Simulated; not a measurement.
# Al₂H₂ (singlet): trial inputs and their diagnosis at distance Al1–H3 = 1.950 Å

4 inputs are run for Al₂H₂ (singlet) as typed; the log has to tell whether the result can be used and what must change.

Program: an electronic-structure code, Gaussian basis. Level of theory: the settings change from run to run. These are calculated values, not measurements.

9 further runs of the same task are left out: 8 that didn't finish, 1 set aside as unsound or not needed.

## 1. The system

The geometry derives from a PBE0/def2-TZVP stationary point (not a proven minimum). One bond is set to the value named and the two fragments are kept rigid.

4 atoms, charge 0, spin multiplicity 1.

Atoms are counted from 1 here; the program's logs count them from 0.

Bond lengths: Al1–Al2 2.634 Å, Al1–H3 1.950 Å, Al1–H4 1.823 Å, Al2–H4 1.894 Å. Angles: Al2–Al1–H3 148.7°, Al2–Al1–H4 46.0°, H3–Al1–H4 102.7°, Al1–Al2–H4 43.8°, Al1–H4–Al2 90.2°.

## 2. Attempt 1

in.yaml

```yaml
crystal:
  periodic: [false, false, false]
  atoms:
    - {symbol: Al, position_ang: [0.000000, 0.095389, 1.259469]}
    - {symbol: Al, position_ang: [0.000000, -0.016400, -1.372156]}
    - {symbol: H, position_ang: [0.000000, -0.846286, 2.967025]}
    - {symbol: H, position_ang: [0.000000, -1.268185, 0.049505]}
basis:
  gaussian: {orbitals: 6-31G}
correlation: {active_space: {window: {electrons: 4, orbitals: 2}, states: [{multiplicity: 1, weights: [1, 0.5, 1]}], root: 1}}
```

Command:

```
> dft run in.yaml --threads 1 --pin off --events-out ev --progress --plain --max-ram 2393MiB
```

What it wrote:

```text
Functional definition: HF
  name "HF"
  cite "Fock, Z. Phys. 61, 126 (1930) doi:10.1007/BF01340294"
  parent pbe
  exchange = exact_x
  correlation = 0
620 factors; integrals over basis functions are off by at most 1.8e-7 eV
mean field evaluation 1: about -13192.7688 eV, gradient 8.0e0 eV
mean field evaluation 2: about -13192.7709 eV, gradient 8.0e0 eV
mean field evaluation 4: about -13193.4059 eV, gradient 8.1e-1 eV
mean field evaluation 8: about -13193.4169 eV, gradient 1.0e-3 eV
mean field -13193.41694441 eV, -484.8491298879 hartree, gradient 3.9e-6 eV, S^2 0.000000; 0 other end points of the search recorded, 0 dependent functions left out
reference -13193.41694441 eV, -484.8491298879 hartree; 14, 14 occupied and 16, 16 virtual orbitals, 620 factors
Error: 3 states are sought, and the space of determinants holds 1 states of this symmetry and spin
```

Run time: 0.42 s. Hardware: 1 thread of Arm Neoverse V1, shared host.

Diagnosis: The run stopped with an error. It says: «3 states are sought, and the space of determinants holds 1 states of this symmetry and spin». Cure: ask for fewer states or enlarge the space.

## 3. Attempt 2

in.yaml

```yaml
crystal:
  periodic: [false, false, false]
  atoms:
    - {symbol: Al, position_ang: [0.000000, 0.095389, 1.259469]}
    - {symbol: Al, position_ang: [0.000000, -0.016400, -1.372156]}
    - {symbol: H, position_ang: [0.000000, -0.846286, 2.967025]}
    - {symbol: H, position_ang: [0.000000, -1.268185, 0.049505]}
basis:
  gaussian: {orbitals: 6-31G}
magnetization: {spin_polarized: false}
correlation: {method: full_ci, electrons: all}
```

The command is unchanged.

What it wrote:

```text
Error: YAML parse error: error: line 11 column 23: unknown variant `full_ci`, expected one of mp2, rpa, ccsd, ccsd_t, bccd, bccd_t, ccsdt, ccsdt_q, ccsdt_q_b, ccsdtq, fci, sc_nevpt2, fic_nevpt4_sd, fic_mrcisd_q, fic_mrcisd_q_relaxed
  --> <input>:11:23
   |
 9 |   gaussian: {orbitals: 6-31G}
10 | magnetization: {spin_polarized: false}
11 | correlation: {method: full_ci, electrons: all}
   |                       ^ unknown variant `full_ci`, expected one of mp2, rpa, ccsd, ccsd_t, bccd, bccd_t, ccsdt, ccsdt_q, ccsdt_q_b, ccsdtq, fci, sc_nevpt2, fic_nevpt4_sd, fic_mrcisd_q, fic_mrcisd_q_relaxed
```

It took 0.03 s on 1 thread of Arm Neoverse V1, shared host.

Diagnosis: The run was refused. The method's name isn't one that the program knows. Fix: name one from the list in the message.

## 4. Attempt 3

in.yaml

```yaml
crystal:
  periodic: [false, false, false]
  atoms:
    - {symbol: Al, position_ang: [0.000000, 0.095389, 1.259469]}
    - {symbol: Al, position_ang: [0.000000, -0.016400, -1.372156]}
    - {symbol: H, position_ang: [0.000000, -0.846286, 2.967025]}
    - {symbol: H, position_ang: [0.000000, -1.268185, 0.049505]}
basis:
  gaussian: {orbitals: STO-3G}
correlation: {method: sc_nevpt2, electrons: valence, active_space: {window: {electrons: 2, orbitals: 2}, states: [{multiplicity: 1, irrep: E1u, weights: [1]}]}}
scf: {lower_state_search: full}
```

Launched as before.

What it wrote:

```text
Functional definition: HF
  name "HF"
  cite "Fock, Z. Phys. 61, 126 (1930) doi:10.1007/BF01340294"
  parent pbe
  exchange = exact_x
  correlation = 0
the irreps are read with x along [0.000, 1.000, 0.000], y along [0.000, 0.000, 1.000] and z along [1.000, 0.000, 0.000] of the geometry given
326 factors; integrals over basis functions are off by at most 2.9e-8 eV
mean field evaluation 1: about -13031.1135 eV, gradient 1.6e1 eV
mean field evaluation 2: about -13031.1376 eV, gradient 1.6e1 eV
mean field evaluation 4: about -13033.2675 eV, gradient 1.1e0 eV
mean field evaluation 8: about -13033.2768 eV, gradient 3.7e-2 eV
mean field -13033.27683756 eV, -478.9640895078 hartree, gradient 1.5e-6 eV, S^2 0.000000; 0 other end points of the search recorded, 0 dependent functions left out
reference -13033.27683756 eV, -478.9640895078 hartree; 14, 14 occupied and 6, 6 virtual orbitals, 326 factors
Error: the irrep E1u is not accepted for these orbitals, which take A', A'', or 1 to 2
```

Run time: 0.12 s. Hardware: 1 thread of Arm Neoverse V1, shared host.

What is wrong: The run stopped with an error. The symmetry label isn't in the molecule's group. Fix: name an irrep that the log lists.

## 5. Attempt 4

in.yaml

```yaml
crystal:
  periodic: [false, false, false]
  atoms:
    - {symbol: Al, position_ang: [0.000000, 0.180257, 2.380019]}
    - {symbol: Al, position_ang: [0.000000, -0.030991, -2.592963]}
    - {symbol: H, position_ang: [0.000000, -1.599227, 5.606787]}
    - {symbol: H, position_ang: [0.000000, -2.396489, 0.093550]}
basis:
  gaussian: {orbitals: "6-31G*"}
correlation: {method: sc_nevpt2, electrons: valence, active_space: {window: {electrons: 2, orbitals: 5}, states: [{multiplicity: 1, weights: [0.5, 1]}], root: 1}}
```

Same command.

What it wrote:

```text
Functional definition: HF
  name "HF"
  cite "Fock, Z. Phys. 61, 126 (1930) doi:10.1007/BF01340294"
  parent pbe
  exchange = exact_x
  correlation = 0
674 factors; integrals over basis functions are off by at most 2.3e-7 eV
mean field evaluation 1: about -13183.9202 eV, gradient 1.5e1 eV
mean field evaluation 2: about -13183.9208 eV, gradient 1.5e1 eV
mean field evaluation 4: about -13185.8941 eV, gradient 7.9e0 eV
mean field evaluation 8: about -13186.9656 eV, gradient 9.7e-2 eV
mean field -13186.96235386 eV, -484.6119280603 hartree, gradient 3.8e-6 eV, S^2 0.000000; 0 other end points of the search recorded, 0 dependent functions left out; unrestricted orbitals would lower it
reference -13186.96235386 eV, -484.6119280603 hartree; 14, 14 occupied and 28, 28 virtual orbitals, 674 factors
state -13188.67286807 eV, -484.6747882981 hartree
state -13188.54277304 eV, -484.6700073938 hartree
state -13188.67286807 eV, -484.6747882981 hartree; corrected -13190.96603809 eV, -484.7590607420 hartree
state -13188.54277304 eV, -484.6700073938 hartree; corrected -13190.81561201 eV, -484.7535326853 hartree
state -13188.73015338 eV, -484.6768934942 hartree
state -13188.36387328 eV, -484.6634329491 hartree
state -13188.73015338 eV, -484.6768934942 hartree; corrected -13191.01565876 eV, -484.7608842678 hartree
state -13188.36387328 eV, -484.6634329491 hartree; corrected -13190.67087544 eV, -484.7482137146 hartree
state -13188.67286807 eV, -484.6747882981 hartree; corrected -13190.96603809 eV, -484.7590607420 hartree
state -13188.54277304 eV, -484.6700073938 hartree; corrected -13190.81561201 eV, -484.7535326853 hartree
1 active orbitals were swapped for others, from the solution at -13188.48596647 eV, -484.6679197908 hartree to that at -13188.58613805 eV, -484.6716010285 hartree; typed "places" are swapped only where nearly empty or full, and so, without "given_window_search", are "orbital_numbers", "shells" and a window whose orbitals a file names under [Active]
WARN: 2 active orbitals are nearly empty or full. The corrections depend on them more than the energy does, and are more stable in an active space without them
Total energy: -13190.81561201 eV, -484.7535326853 hartree
```

Wall time 15 s (1 thread of Arm Neoverse V1, shared host).

**Diagnosis.** The run converged, which proves nothing about the input. The coordinates are scaled by the bohr-ångström factor. The shortest distance is 3.44 Å, against 1.82 Å in the geometry of step 1. Its energy belongs to another geometry. Fix: restore the coordinates in ångström.

## 6. Summary

```csv
attempt,level,ended,cause,time
1,"CASSCF(4,2)/6-31G",stopped by an error,"3 states are sought, and the space of determinants holds 1 states of this symmetry and spin",0.42 s
2,'full_ci'/6-31G,refused,the method's name isn't one that the program knows,0.03 s
3,"NEVPT2(2,2)/STO-3G",stopped by an error,the symmetry label isn't in the molecule's group,0.12 s
4,"NEVPT2(2,5)/6-31G*",converged,the coordinates are scaled by the bohr-ångström factor,15 s
```

2 stopped by an error, 1 refused, 1 converged. The input that converges on a wrong geometry or spin is the dangerous one: no error points at it, so geometry and ⟨S²⟩ have to be checked.
